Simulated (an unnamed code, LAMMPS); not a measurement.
## Ladder of methods for the high-frequency dielectric constant of rock-salt NaI

Reference value: 3.01 (measured, 297 K, copied from a table, unchecked, long-wavelength limit of the electronic terms of a dispersion formula fitted to measured refractive indices over 0.25-40.0 um; lattice terms left out; as tabulated in Li (1976), doi:10.1063/1.555536).

Question: What do ionic model catlow1977, LDA, PBE, PBEsol, r²SCAN give, and how far is each from the reference?

Answer: 
```csv
level (code),value,cell (Å³/atom),difference (%)
"ionic model catlow1977 (shell model, LAMMPS)",3.06,32.15,+1.7
LDA (unnamed code),3.63 ± 0.008,30.66,+21
PBE (unnamed code),3.33 ± 0.007,34.80,+10.6
PBEsol (unnamed code),3.48 ± 0.008,32.82,+15.6
r²SCAN (unnamed code),3.16,33.71,+5.0
```

Leaving aside ionic model catlow1977, which can be fitted to such values or carry a doubt: The best agreement in this table is that of r²SCAN (+5.0 %). LDA (+21 %) lies farthest from it. Of these only r²SCAN lands within 10 %.

The reference has no zero-point or thermal correction, while the calculations are for a static lattice, so the differences are not the levels' errors alone.  A ± on a computed value is a rough bar: the spread of its extrapolation, a floor set from checks against published values, or a statistical error. Each level is taken at its own relaxed cell. Cutoffs differ between the levels. The unnamed code's density-functional and Hartree–Fock values are scalar-relativistic unless marked +SOC, with PAW data made under PBE.

Empirical potentials (ionic model catlow1977) are fitted to chosen data, which need not cover the solid at hand: agreement can be built in, and what lay outside the fit can be far off.

Differences are worked out from the printed values.

The unnamed code is a program for electronic structure.
